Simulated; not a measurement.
BaO (rock salt, space group No. 225), LDA in a plane-wave PAW code, all energies at zero smearing, with the estimated change up to a 700 eV cutoff added, with one set of potentials and settings (totals compare only within such a set). Cell of 2 atoms (1 Ba, 1 O): -6337.611 eV.

| element | reference phase | E (eV/atom) |
|---|---|---|
| Ba | Im-3m, 1 atoms in the cell | -5779.5825 |
| O | C2/m, 4 atoms in the cell, spin-polarised | -552.6518 |

Formation energy per atom, worked out: (-6337.611 − 1×(-5779.5825) − 1×(-552.6518))/2 = -2.688 eV/atom (-259 kJ per mol of atoms), at 0 K, without zero-point energy or fitted corrections.

Measured, for comparison: ΔH_f (eV/atom) -2.84 [room temperature; 298 K; as given in arXiv:1811.08952] against -2.69. The calculation is for a static lattice.

Space group Fm-3m (rock salt). The cell was relaxed with LDA under the symmetry of its start; phonons on a q-mesh show no instability. The references are the lowest solids computed at this level, not always the standard phases (solids in place of the gases). Scalar-relativistic: spin–orbit coupling is off unless named, which matters more the heavier the elements.

Potentials: the later of the program's two PAW sets.
